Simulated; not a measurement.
# P2H4 (triplet): PBE, r2SCAN, PBE0, B3LYP over vertical spin and charge gaps and displaced geometries, cc-pVDZ, part 2 of 3

Gaussian basis; cc-pVDZ, all electrons in the functionals. Earlier steps stand in the parts before.

**16. PBE0, charge 0, triplet**

in.yaml

```yaml
crystal:
  periodic: [false, false, false]
  atoms:
    - {symbol: P, position_ang: [0.000410, 0.075491, 1.482258]}
    - {symbol: P, position_ang: [-0.001097, -0.100946, -1.530751]}
    - {symbol: H, position_ang: [0.001413, 0.336220, 2.890757]}
    - {symbol: H, position_ang: [-0.002702, -1.330867, 1.673933]}
    - {symbol: H, position_ang: [1.033146, 0.875712, -1.536829]}
    - {symbol: H, position_ang: [-1.010723, 0.901145, -1.537658]}
basis:
  gaussian: {orbitals: cc-pVDZ}
magnetization: {spin_polarized: true, initial_magnetization: 2}
hamiltonian: {xc: {name: PBE0}}
output: {forces: true, orbitals: {seedname: orbitals}}
```

Run with:

```
> dft run in.yaml --threads 1 --pin off --events-out ev --progress --plain --max-ram 2393MiB
```

The program printed:

```text
Functional definition: PBE0
  name "PBE0"
  cite "Adamo & Barone, J. Chem. Phys. 110, 6158 (1999) doi:10.1063/1.478522"
  cite "Perdew, Burke & Ernzerhof, Phys. Rev. Lett. 77, 3865 (1996) doi:10.1103/PhysRevLett.77.3865"
  parent pbe
  parameter a = 0.25
  parameter kappa = 0.804
  parameter beta = 0.06672455060314922
  exchange = (1 - a)*pbe_x(kappa = kappa, mu = beta*pi^2/3) + a*exact_x
  correlation = pbe_c(beta = beta)
562 factors; integrals over basis functions are off by at most 1.4e-3 eV
mean field evaluation 1: about -18632.3191 eV, gradient 6.2e0 eV
mean field evaluation 2: about -18632.6129 eV, gradient 3.3e0 eV
mean field evaluation 4: about -18632.6890 eV, gradient 8.1e-1 eV
mean field evaluation 8: about -18632.7978 eV, gradient 7.3e-2 eV
mean field evaluation 16: about -18632.7978 eV, gradient 7.8e-5 eV
mean field -18632.79784788 eV, -684.7426911455 hartree, gradient 8.1e-5 eV, S^2 2.011180; 0 other end points of the search recorded, 0 dependent functions left out
the calculation of the forces begins
reference -18632.79787097 eV, -684.7426919943 hartree; 18, 16 occupied and 38, 40 virtual orbitals, 562 factors
Total energy: -18632.79787097 eV, -684.7426919943 hartree
Atom 0 at     0.000410     0.075491     1.482258 Å, force     0.000339     0.228510    -0.248195 eV/Å
Atom 1 at    -0.001097    -0.100946    -1.530751 Å, force    -0.005610    -0.409430    -0.055923 eV/Å
Atom 2 at     0.001413     0.336220     2.890757 Å, force     0.000295     0.064272     0.285695 eV/Å
Atom 3 at    -0.002702    -1.330867     1.673933 Å, force    -0.000709    -0.297535     0.037324 eV/Å
Atom 4 at     1.033146     0.875712    -1.536829 Å, force     0.220143     0.204683    -0.009379 eV/Å
Atom 5 at    -1.010723     0.901145    -1.537658 Å, force    -0.214457     0.209498    -0.009521 eV/Å
Dipole moment:     0.001652     0.066390     0.231273 e Å
```

Wall time 4.5 s (1 thread of Intel Xeon at 2.50GHz, shared host).

From the report: ⟨S²⟩ of the determinant 2.011 (pure triplet: 2.00).

**17. PBE0, charge 0, singlet**

in.yaml: that of step 16 with these lines changed.

```diff
@@ -11,3 +11,3 @@
   gaussian: {orbitals: cc-pVDZ}
-magnetization: {spin_polarized: true, initial_magnetization: 2}
+magnetization: {spin_polarized: true, initial_magnetization: 0}
 hamiltonian: {xc: {name: PBE0}}
```

The command is unchanged.

The program printed:

```text
Functional definition: PBE0
  name "PBE0"
  cite "Adamo & Barone, J. Chem. Phys. 110, 6158 (1999) doi:10.1063/1.478522"
  cite "Perdew, Burke & Ernzerhof, Phys. Rev. Lett. 77, 3865 (1996) doi:10.1103/PhysRevLett.77.3865"
  parent pbe
  parameter a = 0.25
  parameter kappa = 0.804
  parameter beta = 0.06672455060314922
  exchange = (1 - a)*pbe_x(kappa = kappa, mu = beta*pi^2/3) + a*exact_x
  correlation = pbe_c(beta = beta)
562 factors; integrals over basis functions are off by at most 1.4e-3 eV
mean field evaluation 1: about -18629.1015 eV, gradient 1.4e1 eV
mean field evaluation 2: about -18619.0738 eV, gradient 3.3e1 eV
mean field evaluation 4: about -18627.1592 eV, gradient 1.8e1 eV
mean field evaluation 8: about -18631.2193 eV, gradient 2.9e0 eV
mean field evaluation 16: about -18631.4689 eV, gradient 2.9e-5 eV
mean field evaluation 32: about -18632.7139 eV, gradient 3.3e-1 eV
mean field -18632.71594717 eV, -684.7396813499 hartree, gradient 2.1e-5 eV, S^2 1.012099; 5 other end points of the search recorded, 0 dependent functions left out
the calculation of the forces begins
reference -18632.71597026 eV, -684.7396821984 hartree; 17, 17 occupied and 39, 39 virtual orbitals, 562 factors
Total energy: -18632.71597026 eV, -684.7396821984 hartree
Atom 0 at     0.000410     0.075491     1.482258 Å, force     0.001202     0.291417    -0.129224 eV/Å
Atom 1 at    -0.001097    -0.100946    -1.530751 Å, force    -0.005941    -0.440591    -0.235778 eV/Å
Atom 2 at     0.001413     0.336220     2.890757 Å, force    -0.000107     0.032744     0.333509 eV/Å
Atom 3 at    -0.002702    -1.330867     1.673933 Å, force    -0.000794    -0.294059     0.034410 eV/Å
Atom 4 at     1.033146     0.875712    -1.536829 Å, force     0.218749     0.202888    -0.001364 eV/Å
Atom 5 at    -1.010723     0.901145    -1.537658 Å, force    -0.213108     0.207600    -0.001553 eV/Å
Dipole moment:     0.001619     0.063468     0.202935 e Å
```

It took 10 s on 1 thread of Intel Xeon at 2.50GHz, shared host.

From the report: ⟨S²⟩ of the determinant 1.012 (pure singlet: 0.00). The determinant is far from a pure spin state, so its energy mixes those of several spin states (harmless only where they are near-degenerate, as at dissociation).

From charge 0, triplet: +0.082 eV.

**18. PBE0, charge 0, quintet**

in.yaml: that of step 17 with these lines changed.

```diff
@@ -11,4 +11,4 @@
   gaussian: {orbitals: cc-pVDZ}
-magnetization: {spin_polarized: true, initial_magnetization: 0}
+magnetization: {spin_polarized: true, initial_magnetization: 4}
 hamiltonian: {xc: {name: PBE0}}
-output: {forces: true, orbitals: {seedname: orbitals}}
+output: {orbitals: {seedname: orbitals}}
```

Same command.

The program printed (excerpt; [...] marks lines left out):

```text
Functional definition: PBE0
  name "PBE0"
  cite "Adamo & Barone, J. Chem. Phys. 110, 6158 (1999) doi:10.1063/1.478522"
  cite "Perdew, Burke & Ernzerhof, Phys. Rev. Lett. 77, 3865 (1996) doi:10.1103/PhysRevLett.77.3865"
  parent pbe
[...]
562 factors; integrals over basis functions are off by at most 1.4e-3 eV
[...]
mean field -18626.54979230 eV, -684.5130793380 hartree, gradient 3.2e-5 eV, S^2 6.010357; 2 other end points of the search recorded, 0 dependent functions left out
reference -18626.54981823 eV, -684.5130802909 hartree; 19, 15 occupied and 37, 41 virtual orbitals, 562 factors
Total energy: -18626.54981823 eV, -684.5130802909 hartree
```

Wall time 6 s (1 thread of Intel Xeon at 2.50GHz, shared host).

From the report: ⟨S²⟩ of the determinant 6.010 (pure quintet: 6.00).

From charge 0, triplet: +6.248 eV.

**19. PBE0, charge 1, doublet**

in.yaml: that of step 18 with these lines changed.

```diff
@@ -11,3 +11,4 @@
   gaussian: {orbitals: cc-pVDZ}
-magnetization: {spin_polarized: true, initial_magnetization: 4}
+total_charge: 1
+magnetization: {spin_polarized: true, initial_magnetization: 1}
 hamiltonian: {xc: {name: PBE0}}
```

The command is unchanged.

The program printed (excerpt; [...] marks lines left out):

```text
Functional definition: PBE0
  name "PBE0"
  cite "Adamo & Barone, J. Chem. Phys. 110, 6158 (1999) doi:10.1063/1.478522"
  cite "Perdew, Burke & Ernzerhof, Phys. Rev. Lett. 77, 3865 (1996) doi:10.1103/PhysRevLett.77.3865"
  parent pbe
[...]
561 factors; integrals over basis functions are off by at most 1.4e-3 eV
[...]
mean field -18624.40848699 eV, -684.4343878193 hartree, gradient 2.2e-5 eV, S^2 0.784854; 4 other end points of the search recorded, 0 dependent functions left out
reference -18624.40851056 eV, -684.4343886856 hartree; 17, 16 occupied and 39, 40 virtual orbitals, 561 factors
Total energy: -18624.40851056 eV, -684.4343886856 hartree
```

Wall time 7 s (1 thread of Intel Xeon at 2.50GHz, shared host).

From the report: ⟨S²⟩ of the determinant 0.785 (pure doublet: 0.75).

From charge 0, triplet: +8.389 eV.

The fields below are evaluated on a grid from the run's orbitals.

Frontier orbitals at PBE0/cc-pVDZ (alpha spin), with the share of their density that lies nearest to each atom:

| orbital | energy (eV) | lies on |
| --- | --- | --- |
| HOMO | -13.04 | P1 77 %; H3, H4 about 10 % each |
| LUMO | -10.37 | P2 62 %; P1 11 %; H5, H6 about 9 % each |

ELF in a plane through or near 4 of the atoms.

Values, 10 rows by 14 columns:
```
0.00 0.00 0.00 0.00 0.00 0.00 0.00 0.00 0.00 0.00 0.00 0.00 0.00 0.00
0.00 0.00 0.00 0.00 0.00 0.00 0.00 0.00 0.00 0.00 0.00 0.00 0.00 0.00
0.00 0.00 0.00 0.00 0.01 0.00 0.01 0.17 0.19 0.16 0.46 0.25 0.00 0.00
0.00 0.00 0.00 0.04 0.09 0.05 0.10 0.76 0.71 0.82 0.99 0.98 0.09 0.00
0.00 0.00 0.01 0.16 0.54 0.35 0.21 0.94 0.21 0.43 1.00 0.98 0.24 0.00
0.00 0.00 0.01 0.21 0.22 0.12 0.38 0.84 0.19 0.22 0.44 0.25 0.01 0.00
0.00 0.00 0.02 0.61 0.24 0.34 0.79 0.12 0.81 1.00 0.90 0.05 0.00 0.00
0.00 0.00 0.04 0.85 0.99 0.99 0.78 0.02 0.48 0.99 0.94 0.06 0.00 0.00
0.00 0.00 0.00 0.38 0.84 0.85 0.38 0.00 0.02 0.43 0.10 0.00 0.00 0.00
0.00 0.00 0.00 0.00 0.04 0.04 0.00 0.00 0.00 0.00 0.00 0.00 0.00 0.00
```
The map spans 10.3 Å across and 7.4 Å up, centred on the molecule. Atoms in the plane (x, y in Å): P1 (1.2, 0.2), P2 (-1.7, -0.6), H3 (2.5, 0.8), H4 (1.7, -1.1).

log10 of the density (e/Å³) in the same plane.

Values, 10 rows by 14 columns:
```
-4.0 -4.0 -4.0 -4.0 -4.0 -4.0 -4.0 -4.0 -4.0 -4.0 -4.0 -4.0 -4.0 -4.0
-4.0 -4.0 -4.0 -4.0 -4.0 -4.0 -4.0 -3.5 -3.2 -3.2 -3.4 -3.9 -4.0 -4.0
-4.0 -4.0 -4.0 -3.1 -2.8 -2.8 -2.6 -2.1 -1.8 -1.8 -1.9 -2.4 -3.4 -4.0
-4.0 -4.0 -3.1 -2.1 -1.6 -1.7 -1.7 -1.2 -0.7 -0.6 -0.6 -1.3 -2.7 -4.0
-4.0 -3.8 -2.6 -1.3 -0.5 -0.7 -1.1 -0.5  0.5  0.1  0.1 -1.0 -2.4 -3.9
-4.0 -3.6 -2.4 -0.9  0.1  0.0 -0.7 -0.5  0.3  0.0 -0.7 -1.6 -2.8 -4.0
-4.0 -3.6 -2.3 -0.9  0.1  0.3 -0.6 -1.2 -0.6  0.1 -0.9 -2.2 -3.4 -4.0
-4.0 -3.8 -2.6 -1.4 -0.7 -0.6 -1.2 -1.9 -1.4 -0.9 -1.5 -2.6 -3.9 -4.0
-4.0 -4.0 -3.3 -2.2 -1.8 -1.7 -2.1 -2.8 -2.6 -2.3 -2.7 -3.5 -4.0 -4.0
-4.0 -4.0 -4.0 -3.3 -2.9 -2.9 -3.3 -3.9 -3.9 -3.7 -3.9 -4.0 -4.0 -4.0
```
The map spans 10.3 Å across and 7.4 Å up, centred on the molecule. Atoms in the plane (x, y in Å): P1 (1.2, 0.2), P2 (-1.7, -0.6), H3 (2.5, 0.8), H4 (1.7, -1.1).

On the surface of density 0.002 e/bohr³ the electrostatic potential runs from 4.62 to 7.40 V.

The spin density lies nearest to P1 70 %; H3, H4 about 9 % each; P2 8 % (beta excess).

**20. PBE0, charge 1, quartet**

in.yaml: that of step 19 with these lines changed.

```diff
@@ -12,4 +12,4 @@
 total_charge: 1
-magnetization: {spin_polarized: true, initial_magnetization: 1}
+magnetization: {spin_polarized: true, initial_magnetization: 3}
 hamiltonian: {xc: {name: PBE0}}
-output: {orbitals: {seedname: orbitals}}
+output: {forces: true, orbitals: {seedname: orbitals}}
```

The command is unchanged.

The program printed:

```text
Functional definition: PBE0
  name "PBE0"
  cite "Adamo & Barone, J. Chem. Phys. 110, 6158 (1999) doi:10.1063/1.478522"
  cite "Perdew, Burke & Ernzerhof, Phys. Rev. Lett. 77, 3865 (1996) doi:10.1103/PhysRevLett.77.3865"
  parent pbe
  parameter a = 0.25
  parameter kappa = 0.804
  parameter beta = 0.06672455060314922
  exchange = (1 - a)*pbe_x(kappa = kappa, mu = beta*pi^2/3) + a*exact_x
  correlation = pbe_c(beta = beta)
561 factors; integrals over basis functions are off by at most 1.4e-3 eV
mean field evaluation 1: about -18621.4098 eV, gradient 1.1e1 eV
mean field evaluation 2: about -18620.6842 eV, gradient 1.4e1 eV
mean field evaluation 4: about -18622.5505 eV, gradient 6.9e-1 eV
mean field evaluation 8: about -18622.6630 eV, gradient 1.3e-1 eV
mean field evaluation 16: about -18622.6633 eV, gradient 4.9e-4 eV
mean field -18622.66329228 eV, -684.3702530969 hartree, gradient 3.0e-5 eV, S^2 3.760663; 2 other end points of the search recorded, 0 dependent functions left out
the calculation of the forces begins
reference -18622.66331692 eV, -684.3702540024 hartree; 18, 15 occupied and 38, 41 virtual orbitals, 561 factors
Total energy: -18622.66331692 eV, -684.3702540024 hartree
Atom 0 at     0.000410     0.075491     1.482258 Å, force    -0.007852    -0.980038     0.336085 eV/Å
Atom 1 at    -0.001097    -0.100946    -1.530751 Å, force     0.019613     1.766137     1.050233 eV/Å
Atom 2 at     0.001413     0.336220     2.890757 Å, force     0.002534     0.696095     0.025877 eV/Å
Atom 3 at    -0.002702    -1.330867     1.673933 Å, force     0.000093    -0.226373    -0.330831 eV/Å
Atom 4 at     1.033146     0.875712    -1.536829 Å, force     0.767294    -0.637452    -0.540296 eV/Å
Atom 5 at    -1.010723     0.901145    -1.537658 Å, force    -0.781682    -0.618369    -0.541068 eV/Å
Dipole moment:     0.001370     0.043088    -0.163437 e Å
```

It took 6 s on 1 thread of Intel Xeon at 2.50GHz, shared host.

From the report: ⟨S²⟩ of the determinant 3.761 (pure quartet: 3.75).

From charge 0, triplet: +10.135 eV.

**21. PBE0, displaced geometry v1**

in.yaml

```yaml
crystal:
  periodic: [false, false, false]
  atoms:
    - {symbol: P, position_ang: [0.002953, 0.083015, 1.490418]}
    - {symbol: P, position_ang: [0.000613, -0.109565, -1.533744]}
    - {symbol: H, position_ang: [0.051087, 0.386911, 2.845151]}
    - {symbol: H, position_ang: [-0.055805, -1.342990, 1.658129]}
    - {symbol: H, position_ang: [0.937658, 0.879768, -1.604122]}
    - {symbol: H, position_ang: [-1.042500, 0.892183, -1.567767]}
basis:
  gaussian: {orbitals: cc-pVDZ}
magnetization: {spin_polarized: true, initial_magnetization: 2}
hamiltonian: {xc: {name: PBE0}}
output: {orbitals: {seedname: orbitals}}
```

The command is unchanged.

The program printed (excerpt; [...] marks lines left out):

```text
Functional definition: PBE0
  name "PBE0"
  cite "Adamo & Barone, J. Chem. Phys. 110, 6158 (1999) doi:10.1063/1.478522"
  cite "Perdew, Burke & Ernzerhof, Phys. Rev. Lett. 77, 3865 (1996) doi:10.1103/PhysRevLett.77.3865"
  parent pbe
[...]
563 factors; integrals over basis functions are off by at most 1.4e-3 eV
[...]
mean field -18632.69873169 eV, -684.7390486927 hartree, gradient 8.8e-5 eV, S^2 2.011143; 0 other end points of the search recorded, 0 dependent functions left out
reference -18632.69875481 eV, -684.7390495423 hartree; 18, 16 occupied and 38, 40 virtual orbitals, 563 factors
Total energy: -18632.69875481 eV, -684.7390495423 hartree
```

It took 4.4 s on 1 thread of Intel Xeon at 2.50GHz, shared host.

From the report: ⟨S²⟩ of the determinant 2.011 (pure triplet: 2.00).

From charge 0, triplet: +0.099 eV.

**22. PBE0, displaced geometry v2**

in.yaml

```yaml
crystal:
  periodic: [false, false, false]
  atoms:
    - {symbol: P, position_ang: [0.080502, 0.075838, 1.478625]}
    - {symbol: P, position_ang: [-0.085879, -0.092225, -1.522790]}
    - {symbol: H, position_ang: [-0.006749, 0.312517, 2.890538]}
    - {symbol: H, position_ang: [0.072245, -1.409840, 1.691928]}
    - {symbol: H, position_ang: [1.005034, 0.777606, -1.621717]}
    - {symbol: H, position_ang: [-0.905305, 0.823302, -1.603580]}
basis:
  gaussian: {orbitals: cc-pVDZ}
magnetization: {spin_polarized: true, initial_magnetization: 2}
hamiltonian: {xc: {name: PBE0}}
output: {orbitals: {seedname: orbitals}}
```

Same command.

The program printed (excerpt; [...] marks lines left out):

```text
Functional definition: PBE0
  name "PBE0"
  cite "Adamo & Barone, J. Chem. Phys. 110, 6158 (1999) doi:10.1063/1.478522"
  cite "Perdew, Burke & Ernzerhof, Phys. Rev. Lett. 77, 3865 (1996) doi:10.1103/PhysRevLett.77.3865"
  parent pbe
[...]
559 factors; integrals over basis functions are off by at most 1.4e-3 eV
[...]
mean field -18632.12426887 eV, -684.7179375734 hartree, gradient 2.9e-5 eV, S^2 2.011347; 0 other end points of the search recorded, 0 dependent functions left out
reference -18632.12429176 eV, -684.7179384146 hartree; 18, 16 occupied and 38, 40 virtual orbitals, 559 factors
Total energy: -18632.12429176 eV, -684.7179384146 hartree
```

It took 4.1 s on 1 thread of Intel Xeon at 2.50GHz, shared host.

From the report: ⟨S²⟩ of the determinant 2.011 (pure triplet: 2.00).

From charge 0, triplet: +0.674 eV.

**23. B3LYP, charge 0, triplet**

in.yaml

```yaml
crystal:
  periodic: [false, false, false]
  atoms:
    - {symbol: P, position_ang: [0.000410, 0.075491, 1.482258]}
    - {symbol: P, position_ang: [-0.001097, -0.100946, -1.530751]}
    - {symbol: H, position_ang: [0.001413, 0.336220, 2.890757]}
    - {symbol: H, position_ang: [-0.002702, -1.330867, 1.673933]}
    - {symbol: H, position_ang: [1.033146, 0.875712, -1.536829]}
    - {symbol: H, position_ang: [-1.010723, 0.901145, -1.537658]}
basis:
  gaussian: {orbitals: cc-pVDZ}
magnetization: {spin_polarized: true, initial_magnetization: 2}
hamiltonian: {xc: {name: B3LYP}}
```

Launched as before.

The program printed (excerpt; [...] marks lines left out):

```text
Functional definition: B3LYP
  name "B3LYP"
  cite "Stephens, Devlin, Chabalowski & Frisch, J. Phys. Chem. 98, 11623 (1994) doi:10.1021/j100096a001"
  cite "Becke, Phys. Rev. A 38, 3098 (1988) doi:10.1103/PhysRevA.38.3098"
  cite "Lee, Yang & Parr, Phys. Rev. B 37, 785 (1988) doi:10.1103/PhysRevB.37.785"
  cite "Vosko, Wilk & Nusair, Can. J. Phys. 58, 1200 (1980) doi:10.1139/p80-159"
[...]
562 factors; integrals over basis functions are off by at most 1.4e-3 eV
[...]
mean field -18641.09885623 eV, -685.0477475757 hartree, gradient 9.1e-6 eV, S^2 2.008219; 0 other end points of the search recorded, 0 dependent functions left out
reference -18641.09908387 eV, -685.0477559414 hartree; 18, 16 occupied and 38, 40 virtual orbitals, 562 factors
Total energy: -18641.09908387 eV, -685.0477559414 hartree
```

Wall time 3.7 s (1 thread of Intel Xeon at 2.50GHz, shared host).

From the report: ⟨S²⟩ of the determinant 2.008 (pure triplet: 2.00).

**24. B3LYP, charge 0, singlet**

in.yaml: that of step 23 with these lines changed.

```diff
@@ -11,3 +11,3 @@
   gaussian: {orbitals: cc-pVDZ}
-magnetization: {spin_polarized: true, initial_magnetization: 2}
+magnetization: {spin_polarized: true, initial_magnetization: 0}
 hamiltonian: {xc: {name: B3LYP}}
```

Launched as before.

The program printed (excerpt; [...] marks lines left out):

```text
Functional definition: B3LYP
  name "B3LYP"
  cite "Stephens, Devlin, Chabalowski & Frisch, J. Phys. Chem. 98, 11623 (1994) doi:10.1021/j100096a001"
  cite "Becke, Phys. Rev. A 38, 3098 (1988) doi:10.1103/PhysRevA.38.3098"
  cite "Lee, Yang & Parr, Phys. Rev. B 37, 785 (1988) doi:10.1103/PhysRevB.37.785"
  cite "Vosko, Wilk & Nusair, Can. J. Phys. 58, 1200 (1980) doi:10.1139/p80-159"
[...]
562 factors; integrals over basis functions are off by at most 1.4e-3 eV
[...]
mean field -18641.02757408 eV, -685.0451280052 hartree, gradient 1.9e-5 eV, S^2 1.009057; 4 other end points of the search recorded, 0 dependent functions left out
reference -18641.02780174 eV, -685.0451363715 hartree; 17, 17 occupied and 39, 39 virtual orbitals, 562 factors
Total energy: -18641.02780174 eV, -685.0451363715 hartree
```

Run time: 10 s. Hardware: 1 thread of Intel Xeon at 2.50GHz, shared host.

From the report: ⟨S²⟩ of the determinant 1.009 (pure singlet: 0.00). The determinant is far from a pure spin state, so its energy mixes those of several spin states (harmless only where they are near-degenerate, as at dissociation).

From charge 0, triplet: +0.071 eV.

**25. B3LYP, charge 0, quintet**

in.yaml: that of step 24 with these lines changed.

```diff
@@ -11,3 +11,3 @@
   gaussian: {orbitals: cc-pVDZ}
-magnetization: {spin_polarized: true, initial_magnetization: 0}
+magnetization: {spin_polarized: true, initial_magnetization: 4}
 hamiltonian: {xc: {name: B3LYP}}
```

Same command.

The program printed (excerpt; [...] marks lines left out):

```text
Functional definition: B3LYP
  name "B3LYP"
  cite "Stephens, Devlin, Chabalowski & Frisch, J. Phys. Chem. 98, 11623 (1994) doi:10.1021/j100096a001"
  cite "Becke, Phys. Rev. A 38, 3098 (1988) doi:10.1103/PhysRevA.38.3098"
  cite "Lee, Yang & Parr, Phys. Rev. B 37, 785 (1988) doi:10.1103/PhysRevB.37.785"
  cite "Vosko, Wilk & Nusair, Can. J. Phys. 58, 1200 (1980) doi:10.1139/p80-159"
[...]
562 factors; integrals over basis functions are off by at most 1.4e-3 eV
[...]
mean field -18634.67152472 eV, -684.8115474996 hartree, gradient 1.7e-5 eV, S^2 6.007822; 2 other end points of the search recorded, 0 dependent functions left out
reference -18634.67175906 eV, -684.8115561114 hartree; 19, 15 occupied and 37, 41 virtual orbitals, 562 factors
Total energy: -18634.67175906 eV, -684.8115561114 hartree
```

It took 5.5 s on 1 thread of Intel Xeon at 2.50GHz, shared host.

From the report: ⟨S²⟩ of the determinant 6.008 (pure quintet: 6.00).

From charge 0, triplet: +6.427 eV.

**26. B3LYP, charge 1, doublet**

in.yaml: that of step 25 with these lines changed.

```diff
@@ -11,3 +11,4 @@
   gaussian: {orbitals: cc-pVDZ}
-magnetization: {spin_polarized: true, initial_magnetization: 4}
+total_charge: 1
+magnetization: {spin_polarized: true, initial_magnetization: 1}
 hamiltonian: {xc: {name: B3LYP}}
```

The command is unchanged.

The program printed (excerpt; [...] marks lines left out):

```text
Functional definition: B3LYP
  name "B3LYP"
  cite "Stephens, Devlin, Chabalowski & Frisch, J. Phys. Chem. 98, 11623 (1994) doi:10.1021/j100096a001"
  cite "Becke, Phys. Rev. A 38, 3098 (1988) doi:10.1103/PhysRevA.38.3098"
  cite "Lee, Yang & Parr, Phys. Rev. B 37, 785 (1988) doi:10.1103/PhysRevB.37.785"
  cite "Vosko, Wilk & Nusair, Can. J. Phys. 58, 1200 (1980) doi:10.1139/p80-159"
[...]
561 factors; integrals over basis functions are off by at most 1.4e-3 eV
[...]
mean field -18632.80111625 eV, -684.7428112562 hartree, gradient 2.9e-5 eV, S^2 0.771750; 4 other end points of the search recorded, 0 dependent functions left out
reference -18632.80134028 eV, -684.7428194888 hartree; 17, 16 occupied and 39, 40 virtual orbitals, 561 factors
Total energy: -18632.80134028 eV, -684.7428194888 hartree
```

It took 6 s on 1 thread of Intel Xeon at 2.50GHz, shared host.

From the report: ⟨S²⟩ of the determinant 0.772 (pure doublet: 0.75).

From charge 0, triplet: +8.298 eV.

(Part 2 of 3 ends here.)
